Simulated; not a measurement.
Results of PBE0-D3(BJ) (PAW) for fcc Pd.

Settings: plane-wave cutoff 460 eV, 14×14×14 k mesh, Fermi–Dirac smearing 0.05 eV, scalar-relativistic PAW data made under PBE. No magnetic moments were set; hybrids such as PBE0 can wrongly favour ferromagnetic Pd, and no such state was compared.

Cell (relaxed at this level):

Space group Fm-3m (No. 225); a = b = c = 3.854 Å, α = β = γ = 90.00°

```csv
atom,site,symmetry,x,y,z
Pd,4a,m-3m,0.0000,0.0000,0.0000
```
(The calculation used a cell of 1 atom; values per cell refer to that cell.)

Task: What does this level give for the bulk modulus B0?

Result: 
- bulk modulus B0 = 206 GPa

Measured, for comparison: bulk modulus 195 GPa (zero-point energy and finite temperature contributions removed, our sources range from 187 to 198; as tabulated in doi:10.1021/acs.jctc.3c00612). Computed (rounded) less measured: bulk modulus +6 % (+4 % to +10 % over the range).
